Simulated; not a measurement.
# B2Cl (quartet): wB97M-V, B2PLYP, RPA-PBE over vertical spin and charge gaps and displaced geometries, cc-pVDZ

How well do these functionals follow the top wave-function level for B2Cl (quartet) over vertical spin and charge gaps and displaced geometries?

Method: cc-pVDZ, all electrons in the functionals, frozen cores in the correlation of double hybrids and RPA; program: unnamed code, Gaussian basis.

To be run: wB97M-V, B2PLYP, RPA-PBE, at charge 0, quartet; charge 0, doublet; charge 0, sextet; charge 1, triplet; charge 1, quintet; displaced geometry v1; displaced geometry v2.

32 further runs of the same task are left out: 7 for a known fault of the program, 14 that didn't finish, 11 set aside as unsound or not needed.

**1. The geometry**

The geometry is a PBE0/def2-TZVP stationary point (not a proven minimum).

3 atoms, charge 0, spin multiplicity 4.

Atoms are counted from 1 here; the program's logs count them from 0.

Bond lengths: B1–B2 1.516 Å, B2–Cl3 1.683 Å. Angles: B1–B2–Cl3 180.0°.

No dispersion term is added; wB97M-V holds VV10 nonlocal correlation.

The geometry shown and the zero of energy belong to the point charge 0, quartet. The yardstick, UCCSDT(Q), and other wave-function levels (R restricted, U unrestricted, valence and pair active spaces) come from earlier runs.

**2. wB97M-V, charge 0, quartet**

The input, in.yaml:

```yaml
crystal:
  periodic: [false, false, false]
  atoms:
    - {symbol: B, position_ang: [0.000000, 0.000000, -1.572000]}
    - {symbol: B, position_ang: [0.000000, 0.000000, -0.055600]}
    - {symbol: Cl, position_ang: [0.000000, 0.000000, 1.627600]}
basis:
  gaussian: {orbitals: cc-pVDZ}
magnetization: {spin_polarized: true, initial_magnetization: 3}
hamiltonian: {xc: {name: wB97M-V}}
output: {orbitals: {seedname: orbitals}}
```

On the command line:

```
$ dft run in.yaml --threads 1 --pin off --events-out ev --progress --plain --max-ram 2393MiB
```

What it wrote (excerpt; [...] marks lines left out):

```text
Functional definition: wB97M-V
  name "wB97M-V"
  cite "Mardirossian & Head-Gordon, J. Chem. Phys. 144, 214110 (2016) doi:10.1063/1.4952647"
  cite "Becke, J. Chem. Phys. 107, 8554 (1997) doi:10.1063/1.475007"
  cite "Vydrov & Van Voorhis, J. Chem. Phys. 133, 244103 (2010) doi:10.1063/1.3521275"
  # Of w^i u^j: cxij and so on, Table III.
[...]
  gx(w, u) = 1 - cx + cx01*u + cx10*w
  gss(w, u) = css00 + css04*u^4 + css10*w + css20*w^2 + css43*w^4*u^3
  gos(w, u) = cos00 + cos10*w + (cos20 + cos21*u)*w^2 + (cos60 + cos61*u)*w^6
[...]
      + integral(e_c_pw_mod_opposite_spin*gos(b97_w_opposite, b97_u_opposite)) + vv10(b, c)
460 factors; integrals over basis functions are off by at most 1.3e-3 eV
132 factors; integrals over basis functions are off by at most 1.6e-5 eV
[...]
mean field -13869.86258495 eV, -509.7080486663 hartree, gradient 3.6e-5 eV, S^2 3.751154; 0 other end points of the search recorded, 0 dependent functions left out
reference -13869.86261407 eV, -509.7080497364 hartree; 15, 12 occupied and 31, 34 virtual orbitals, 460 factors
Total energy: -13869.86261407 eV, -509.7080497364 hartree
```

Wall time 9 s (1 thread of AMD EPYC, shared host).

From the report: ⟨S²⟩ of the determinant 3.751 (pure quartet: 3.75).

**3. wB97M-V, charge 0, doublet**

Edit in.yaml of step 2 so:

```diff
@@ -8,3 +8,3 @@
   gaussian: {orbitals: cc-pVDZ}
-magnetization: {spin_polarized: true, initial_magnetization: 3}
+magnetization: {spin_polarized: true, initial_magnetization: 1}
 hamiltonian: {xc: {name: wB97M-V}}
```

The command is unchanged.

What it wrote (excerpt; [...] marks lines left out):

```text
Functional definition: wB97M-V
  name "wB97M-V"
  cite "Mardirossian & Head-Gordon, J. Chem. Phys. 144, 214110 (2016) doi:10.1063/1.4952647"
  cite "Becke, J. Chem. Phys. 107, 8554 (1997) doi:10.1063/1.475007"
  cite "Vydrov & Van Voorhis, J. Chem. Phys. 133, 244103 (2010) doi:10.1063/1.3521275"
  # Of w^i u^j: cxij and so on, Table III.
[...]
  gx(w, u) = 1 - cx + cx01*u + cx10*w
  gss(w, u) = css00 + css04*u^4 + css10*w + css20*w^2 + css43*w^4*u^3
  gos(w, u) = cos00 + cos10*w + (cos20 + cos21*u)*w^2 + (cos60 + cos61*u)*w^6
[...]
      + integral(e_c_pw_mod_opposite_spin*gos(b97_w_opposite, b97_u_opposite)) + vv10(b, c)
460 factors; integrals over basis functions are off by at most 1.3e-3 eV
132 factors; integrals over basis functions are off by at most 1.6e-5 eV
[...]
mean field -13869.06128516 eV, -509.6786014424 hartree, gradient 1.5e-6 eV, S^2 1.751478; 10 other end points of the search recorded, 0 dependent functions left out
reference -13869.06131477 eV, -509.6786025302 hartree; 14, 13 occupied and 32, 33 virtual orbitals, 460 factors
Total energy: -13869.06131477 eV, -509.6786025302 hartree
```

It took 61 s on 1 thread of AMD EPYC, shared host.

From the report: ⟨S²⟩ of the determinant 1.751 (pure doublet: 0.75). The determinant is far from a pure spin state, so its energy mixes those of several spin states (harmless only where they are near-degenerate, as at dissociation).

From charge 0, quartet: +77.3 kJ/mol.

**4. wB97M-V, charge 0, sextet**

Edit in.yaml of step 3 so:

```diff
@@ -8,4 +8,4 @@
   gaussian: {orbitals: cc-pVDZ}
-magnetization: {spin_polarized: true, initial_magnetization: 1}
+magnetization: {spin_polarized: true, initial_magnetization: 5}
 hamiltonian: {xc: {name: wB97M-V}}
-output: {orbitals: {seedname: orbitals}}
+output: {forces: true, orbitals: {seedname: orbitals}}
```

Launched as before.

What it wrote (excerpt; [...] marks lines left out):

```text
Functional definition: wB97M-V
  name "wB97M-V"
  cite "Mardirossian & Head-Gordon, J. Chem. Phys. 144, 214110 (2016) doi:10.1063/1.4952647"
  cite "Becke, J. Chem. Phys. 107, 8554 (1997) doi:10.1063/1.475007"
  cite "Vydrov & Van Voorhis, J. Chem. Phys. 133, 244103 (2010) doi:10.1063/1.3521275"
  # Of w^i u^j: cxij and so on, Table III.
[...]
  gx(w, u) = 1 - cx + cx01*u + cx10*w
  gss(w, u) = css00 + css04*u^4 + css10*w + css20*w^2 + css43*w^4*u^3
  gos(w, u) = cos00 + cos10*w + (cos20 + cos21*u)*w^2 + (cos60 + cos61*u)*w^6
[...]
      + integral(e_c_pw_mod_opposite_spin*gos(b97_w_opposite, b97_u_opposite)) + vv10(b, c)
460 factors; integrals over basis functions are off by at most 1.3e-3 eV
132 factors; integrals over basis functions are off by at most 1.6e-5 eV
[...]
mean field -13860.20534171 eV, -509.3531515232 hartree, gradient 1.3e-5 eV, S^2 8.753652; 5 other end points of the search recorded, 0 dependent functions left out
[...]
reference -13860.20536860 eV, -509.3531525114 hartree; 16, 11 occupied and 30, 35 virtual orbitals, 460 factors
Total energy: -13860.20536860 eV, -509.3531525114 hartree
Atom 0 at     0.000000     0.000000    -1.572000 Å, force    -0.000000     0.000000    -4.223722 eV/Å
Atom 1 at     0.000000     0.000000    -0.055600 Å, force    -0.000000    -0.000000    -0.582663 eV/Å
Atom 2 at     0.000000     0.000000     1.627600 Å, force     0.000000    -0.000000     4.806385 eV/Å
Dipole moment:    -0.000000    -0.000000     1.433000 e Å
```

It took 22 s on 1 thread of AMD EPYC, shared host.

From the report: ⟨S²⟩ of the determinant 8.754 (pure sextet: 8.75).

From charge 0, quartet: +931.8 kJ/mol.

**5. wB97M-V, charge 1, triplet**

Edit in.yaml of step 4 so:

```diff
@@ -8,3 +8,4 @@
   gaussian: {orbitals: cc-pVDZ}
-magnetization: {spin_polarized: true, initial_magnetization: 5}
+total_charge: 1
+magnetization: {spin_polarized: true, initial_magnetization: 2}
 hamiltonian: {xc: {name: wB97M-V}}
```

The command is unchanged.

What it wrote (excerpt; [...] marks lines left out):

```text
Functional definition: wB97M-V
  name "wB97M-V"
  cite "Mardirossian & Head-Gordon, J. Chem. Phys. 144, 214110 (2016) doi:10.1063/1.4952647"
  cite "Becke, J. Chem. Phys. 107, 8554 (1997) doi:10.1063/1.475007"
  cite "Vydrov & Van Voorhis, J. Chem. Phys. 133, 244103 (2010) doi:10.1063/1.3521275"
  # Of w^i u^j: cxij and so on, Table III.
[...]
  gx(w, u) = 1 - cx + cx01*u + cx10*w
  gss(w, u) = css00 + css04*u^4 + css10*w + css20*w^2 + css43*w^4*u^3
  gos(w, u) = cos00 + cos10*w + (cos20 + cos21*u)*w^2 + (cos60 + cos61*u)*w^6
[...]
      + integral(e_c_pw_mod_opposite_spin*gos(b97_w_opposite, b97_u_opposite)) + vv10(b, c)
460 factors; integrals over basis functions are off by at most 1.3e-3 eV
132 factors; integrals over basis functions are off by at most 1.6e-5 eV
[...]
mean field -13860.90737646 eV, -509.3789508244 hartree, gradient 7.2e-5 eV, S^2 2.002119; 1 other end points of the search recorded, 0 dependent functions left out
[...]
reference -13860.90740684 eV, -509.3789519408 hartree; 14, 12 occupied and 32, 34 virtual orbitals, 460 factors
Total energy: -13860.90740684 eV, -509.3789519408 hartree
Atom 0 at     0.000000     0.000000    -1.572000 Å, force    -0.000000    -0.000000    -3.296879 eV/Å
Atom 1 at     0.000000     0.000000    -0.055600 Å, force    -0.000000    -0.000000     5.233880 eV/Å
Atom 2 at     0.000000     0.000000     1.627600 Å, force     0.000000    -0.000000    -1.937000 eV/Å
Dipole moment:    -0.000000    -0.000000    -0.917458 e Å
```

Run time: 10 s. Hardware: 1 thread of AMD EPYC, shared host.

From the report: ⟨S²⟩ of the determinant 2.002 (pure triplet: 2.00).

From charge 0, quartet: +864.0 kJ/mol.

**6. wB97M-V, charge 1, quintet**

Edit in.yaml of step 5 so:

```diff
@@ -9,4 +9,4 @@
 total_charge: 1
-magnetization: {spin_polarized: true, initial_magnetization: 2}
+magnetization: {spin_polarized: true, initial_magnetization: 4}
 hamiltonian: {xc: {name: wB97M-V}}
-output: {forces: true, orbitals: {seedname: orbitals}}
+output: {orbitals: {seedname: orbitals}}
```

The command is unchanged.

What it wrote (excerpt; [...] marks lines left out):

```text
Functional definition: wB97M-V
  name "wB97M-V"
  cite "Mardirossian & Head-Gordon, J. Chem. Phys. 144, 214110 (2016) doi:10.1063/1.4952647"
  cite "Becke, J. Chem. Phys. 107, 8554 (1997) doi:10.1063/1.475007"
  cite "Vydrov & Van Voorhis, J. Chem. Phys. 133, 244103 (2010) doi:10.1063/1.3521275"
  # Of w^i u^j: cxij and so on, Table III.
[...]
  gx(w, u) = 1 - cx + cx01*u + cx10*w
  gss(w, u) = css00 + css04*u^4 + css10*w + css20*w^2 + css43*w^4*u^3
  gos(w, u) = cos00 + cos10*w + (cos20 + cos21*u)*w^2 + (cos60 + cos61*u)*w^6
[...]
      + integral(e_c_pw_mod_opposite_spin*gos(b97_w_opposite, b97_u_opposite)) + vv10(b, c)
460 factors; integrals over basis functions are off by at most 1.3e-3 eV
132 factors; integrals over basis functions are off by at most 1.6e-5 eV
[...]
mean field -13856.57647106 eV, -509.2197929864 hartree, gradient 3.4e-5 eV, S^2 6.002876; 0 other end points of the search recorded, 0 dependent functions left out
reference -13856.57650101 eV, -509.2197940874 hartree; 15, 11 occupied and 31, 35 virtual orbitals, 460 factors
Total energy: -13856.57650101 eV, -509.2197940874 hartree
```

Wall time 8 s (1 thread of AMD EPYC, shared host).

From the report: ⟨S²⟩ of the determinant 6.003 (pure quintet: 6.00).

From charge 0, quartet: +1281.9 kJ/mol.

**7. wB97M-V, displaced geometry v1**

The input, in.yaml:

```yaml
crystal:
  periodic: [false, false, false]
  atoms:
    - {symbol: B, position_ang: [-0.015433, -0.009008, -1.550360]}
    - {symbol: B, position_ang: [-0.016266, -0.025151, -0.045113]}
    - {symbol: Cl, position_ang: [0.031698, 0.034159, 1.595473]}
basis:
  gaussian: {orbitals: cc-pVDZ}
magnetization: {spin_polarized: true, initial_magnetization: 3}
hamiltonian: {xc: {name: wB97M-V}}
output: {orbitals: {seedname: orbitals}}
```

Same command.

What it wrote (excerpt; [...] marks lines left out):

```text
Functional definition: wB97M-V
  name "wB97M-V"
  cite "Mardirossian & Head-Gordon, J. Chem. Phys. 144, 214110 (2016) doi:10.1063/1.4952647"
  cite "Becke, J. Chem. Phys. 107, 8554 (1997) doi:10.1063/1.475007"
  cite "Vydrov & Van Voorhis, J. Chem. Phys. 133, 244103 (2010) doi:10.1063/1.3521275"
  # Of w^i u^j: cxij and so on, Table III.
[...]
  gx(w, u) = 1 - cx + cx01*u + cx10*w
  gss(w, u) = css00 + css04*u^4 + css10*w + css20*w^2 + css43*w^4*u^3
  gos(w, u) = cos00 + cos10*w + (cos20 + cos21*u)*w^2 + (cos60 + cos61*u)*w^6
[...]
      + integral(e_c_pw_mod_opposite_spin*gos(b97_w_opposite, b97_u_opposite)) + vv10(b, c)
460 factors; integrals over basis functions are off by at most 1.3e-3 eV
132 factors; integrals over basis functions are off by at most 1.4e-5 eV
[...]
mean field -13869.79954798 eV, -509.7057321006 hartree, gradient 1.2e-5 eV, S^2 3.751129; 0 other end points of the search recorded, 0 dependent functions left out
reference -13869.79957695 eV, -509.7057331652 hartree; 15, 12 occupied and 31, 34 virtual orbitals, 460 factors
Total energy: -13869.79957695 eV, -509.7057331652 hartree
```

Run time: 8 s. Hardware: 1 thread of AMD EPYC, shared host.

From the report: ⟨S²⟩ of the determinant 3.751 (pure quartet: 3.75).

From charge 0, quartet: +6.1 kJ/mol.

**8. wB97M-V, displaced geometry v2**

The input, in.yaml:

```yaml
crystal:
  periodic: [false, false, false]
  atoms:
    - {symbol: B, position_ang: [0.084376, 0.005225, -1.577002]}
    - {symbol: B, position_ang: [-0.080498, 0.013599, -0.049009]}
    - {symbol: Cl, position_ang: [-0.003878, -0.018825, 1.626011]}
basis:
  gaussian: {orbitals: cc-pVDZ}
magnetization: {spin_polarized: true, initial_magnetization: 3}
hamiltonian: {xc: {name: wB97M-V}}
output: {orbitals: {seedname: orbitals}}
```

Launched as before.

What it wrote (excerpt; [...] marks lines left out):

```text
Functional definition: wB97M-V
  name "wB97M-V"
  cite "Mardirossian & Head-Gordon, J. Chem. Phys. 144, 214110 (2016) doi:10.1063/1.4952647"
  cite "Becke, J. Chem. Phys. 107, 8554 (1997) doi:10.1063/1.475007"
  cite "Vydrov & Van Voorhis, J. Chem. Phys. 133, 244103 (2010) doi:10.1063/1.3521275"
  # Of w^i u^j: cxij and so on, Table III.
[...]
  gx(w, u) = 1 - cx + cx01*u + cx10*w
  gss(w, u) = css00 + css04*u^4 + css10*w + css20*w^2 + css43*w^4*u^3
  gos(w, u) = cos00 + cos10*w + (cos20 + cos21*u)*w^2 + (cos60 + cos61*u)*w^6
[...]
      + integral(e_c_pw_mod_opposite_spin*gos(b97_w_opposite, b97_u_opposite)) + vv10(b, c)
460 factors; integrals over basis functions are off by at most 1.2e-3 eV
132 factors; integrals over basis functions are off by at most 1.6e-5 eV
[...]
mean field -13869.83457822 eV, -509.7070194381 hartree, gradient 2.5e-5 eV, S^2 3.751177; 0 other end points of the search recorded, 0 dependent functions left out
reference -13869.83460721 eV, -509.7070205034 hartree; 15, 12 occupied and 31, 34 virtual orbitals, 460 factors
Total energy: -13869.83460721 eV, -509.7070205034 hartree
```

Wall time 8.5 s (1 thread of AMD EPYC, shared host).

From the report: ⟨S²⟩ of the determinant 3.751 (pure quartet: 3.75).

From charge 0, quartet: +2.7 kJ/mol.

**9. B2PLYP, charge 0, quartet**

The input, in.yaml:

```yaml
crystal:
  periodic: [false, false, false]
  atoms:
    - {symbol: B, position_ang: [0.000000, 0.000000, -1.572000]}
    - {symbol: B, position_ang: [0.000000, 0.000000, -0.055600]}
    - {symbol: Cl, position_ang: [0.000000, 0.000000, 1.627600]}
basis:
  gaussian: {orbitals: cc-pVDZ}
magnetization: {spin_polarized: true, initial_magnetization: 3}
hamiltonian: {xc: {name: B2PLYP}}
correlation: {electrons: outside_noble_gas}
```

The command is unchanged.

What it wrote (excerpt; [...] marks lines left out):

```text
Functional definition: B2PLYP
  name "B2PLYP"
  cite "Grimme, J. Chem. Phys. 124, 034108 (2006) doi:10.1063/1.2148954"
  cite "Becke, Phys. Rev. A 38, 3098 (1988) doi:10.1103/PhysRevA.38.3098"
  cite "Lee, Yang & Parr, Phys. Rev. B 37, 785 (1988) doi:10.1103/PhysRevB.37.785"
[...]
460 factors; integrals over basis functions are off by at most 1.3e-3 eV
[...]
mean field -13863.32876192 eV, -509.4679350990 hartree, gradient 5.2e-6 eV, S^2 3.752319; 0 other end points of the search recorded, 0 dependent functions left out
7 core orbitals not correlated: weight in the atoms' cores, before any rotation towards them, 1.000 or more for the frozen orbitals, at most 0.000 for the correlated occupied ones
reference -13863.32887318 eV, -509.4679391877 hartree; 8, 5 occupied and 31, 34 virtual orbitals, 460 factors
second order -7.96275459 eV of doubles, -0.00000000 eV of singles
Total energy: -13865.47881692 eV, -509.5469481629 hartree
```

Wall time 4.2 s (1 thread of AMD EPYC, shared host).

From the report: ⟨S²⟩ of the determinant 3.752 (pure quartet: 3.75).

**10. B2PLYP, charge 0, doublet**

Edit in.yaml of step 9 so:

```diff
@@ -8,3 +8,3 @@
   gaussian: {orbitals: cc-pVDZ}
-magnetization: {spin_polarized: true, initial_magnetization: 3}
+magnetization: {spin_polarized: true, initial_magnetization: 1}
 hamiltonian: {xc: {name: B2PLYP}}
```

Launched as before.

What it wrote (excerpt; [...] marks lines left out):

```text
Functional definition: B2PLYP
  name "B2PLYP"
  cite "Grimme, J. Chem. Phys. 124, 034108 (2006) doi:10.1063/1.2148954"
  cite "Becke, Phys. Rev. A 38, 3098 (1988) doi:10.1103/PhysRevA.38.3098"
  cite "Lee, Yang & Parr, Phys. Rev. B 37, 785 (1988) doi:10.1103/PhysRevB.37.785"
[...]
460 factors; integrals over basis functions are off by at most 1.3e-3 eV
[...]
mean field -13862.74465608 eV, -509.4464696052 hartree, gradient 6.0e-6 eV, S^2 1.756050; 11 other end points of the search recorded, 0 dependent functions left out
7 core orbitals not correlated: weight in the atoms' cores, before any rotation towards them, 1.000 or more for the frozen orbitals, at most 0.000 for the correlated occupied ones
reference -13862.74476637 eV, -509.4464736582 hartree; 7, 6 occupied and 32, 33 virtual orbitals, 460 factors
second order -8.01501539 eV of doubles, -0.00000000 eV of singles
Total energy: -13864.90882052 eV, -509.5260011815 hartree
```

Wall time 20 s (1 thread of AMD EPYC, shared host).

From the report: ⟨S²⟩ of the determinant 1.756 (pure doublet: 0.75). The determinant is far from a pure spin state, so its energy mixes those of several spin states (harmless only where they are near-degenerate, as at dissociation).

From charge 0, quartet: +55.0 kJ/mol.

**11. B2PLYP, charge 0, sextet**

Edit in.yaml of step 10 so:

```diff
@@ -8,3 +8,3 @@
   gaussian: {orbitals: cc-pVDZ}
-magnetization: {spin_polarized: true, initial_magnetization: 1}
+magnetization: {spin_polarized: true, initial_magnetization: 5}
 hamiltonian: {xc: {name: B2PLYP}}
```

The command is unchanged.

What it wrote (excerpt; [...] marks lines left out):

```text
Functional definition: B2PLYP
  name "B2PLYP"
  cite "Grimme, J. Chem. Phys. 124, 034108 (2006) doi:10.1063/1.2148954"
  cite "Becke, Phys. Rev. A 38, 3098 (1988) doi:10.1103/PhysRevA.38.3098"
  cite "Lee, Yang & Parr, Phys. Rev. B 37, 785 (1988) doi:10.1103/PhysRevB.37.785"
[...]
460 factors; integrals over basis functions are off by at most 1.3e-3 eV
[...]
mean field -13854.13982782 eV, -509.1302479992 hartree, gradient 1.9e-6 eV, S^2 8.761830; 9 other end points of the search recorded, 0 dependent functions left out
7 core orbitals not correlated: weight in the atoms' cores, before any rotation towards them, 1.000 or more for the frozen orbitals, at most 0.000 for the correlated occupied ones
reference -13854.13995386 eV, -509.1302526312 hartree; 9, 4 occupied and 30, 35 virtual orbitals, 460 factors
second order -6.70924819 eV of doubles, -0.00000000 eV of singles
Total energy: -13855.95145088 eV, -509.1968239185 hartree
```

It took 12 s on 1 thread of AMD EPYC, shared host.

From the report: ⟨S²⟩ of the determinant 8.762 (pure sextet: 8.75).

From charge 0, quartet: +919.3 kJ/mol.

**12. B2PLYP, charge 1, triplet**

Edit in.yaml of step 11 so:

```diff
@@ -8,3 +8,4 @@
   gaussian: {orbitals: cc-pVDZ}
-magnetization: {spin_polarized: true, initial_magnetization: 5}
+total_charge: 1
+magnetization: {spin_polarized: true, initial_magnetization: 2}
 hamiltonian: {xc: {name: B2PLYP}}
```

Same command.

What it wrote (excerpt; [...] marks lines left out):

```text
Functional definition: B2PLYP
  name "B2PLYP"
  cite "Grimme, J. Chem. Phys. 124, 034108 (2006) doi:10.1063/1.2148954"
  cite "Becke, Phys. Rev. A 38, 3098 (1988) doi:10.1103/PhysRevA.38.3098"
  cite "Lee, Yang & Parr, Phys. Rev. B 37, 785 (1988) doi:10.1103/PhysRevB.37.785"
[...]
460 factors; integrals over basis functions are off by at most 1.3e-3 eV
[...]
mean field -13854.62211339 eV, -509.1479716668 hartree, gradient 5.6e-6 eV, S^2 2.002489; 0 other end points of the search recorded, 0 dependent functions left out
7 core orbitals not correlated: weight in the atoms' cores, before any rotation towards them, 1.000 or more for the frozen orbitals, at most 0.000 for the correlated occupied ones
reference -13854.62223663 eV, -509.1479761960 hartree; 7, 5 occupied and 32, 34 virtual orbitals, 460 factors
second order -7.55564959 eV of doubles, -0.00000000 eV of singles
Total energy: -13856.66226202 eV, -509.2229457462 hartree
```

Run time: 3 s. Hardware: 1 thread of AMD EPYC, shared host.

From the report: ⟨S²⟩ of the determinant 2.002 (pure triplet: 2.00).

From charge 0, quartet: +850.7 kJ/mol.

**13. B2PLYP, charge 1, quintet**

Edit in.yaml of step 12 so:

```diff
@@ -9,3 +9,3 @@
 total_charge: 1
-magnetization: {spin_polarized: true, initial_magnetization: 2}
+magnetization: {spin_polarized: true, initial_magnetization: 4}
 hamiltonian: {xc: {name: B2PLYP}}
```

Same command.

What it wrote (excerpt; [...] marks lines left out):

```text
Functional definition: B2PLYP
  name "B2PLYP"
  cite "Grimme, J. Chem. Phys. 124, 034108 (2006) doi:10.1063/1.2148954"
  cite "Becke, Phys. Rev. A 38, 3098 (1988) doi:10.1103/PhysRevA.38.3098"
  cite "Lee, Yang & Parr, Phys. Rev. B 37, 785 (1988) doi:10.1103/PhysRevB.37.785"
[...]
460 factors; integrals over basis functions are off by at most 1.3e-3 eV
[...]
mean field -13850.52263172 eV, -508.9973184942 hartree, gradient 2.6e-6 eV, S^2 6.008615; 0 other end points of the search recorded, 0 dependent functions left out
7 core orbitals not correlated: weight in the atoms' cores, before any rotation towards them, 1.000 or more for the frozen orbitals, at most 0.000 for the correlated occupied ones
reference -13850.52275536 eV, -508.9973230379 hartree; 8, 4 occupied and 31, 35 virtual orbitals, 460 factors
second order -6.66305096 eV of doubles, -0.00000000 eV of singles
Total energy: -13852.32177912 eV, -509.0634359417 hartree
```

It took 4 s on 1 thread of AMD EPYC, shared host.

From the report: ⟨S²⟩ of the determinant 6.009 (pure quintet: 6.00).

From charge 0, quartet: +1269.5 kJ/mol.

(Part 1 of 2 ends here.)
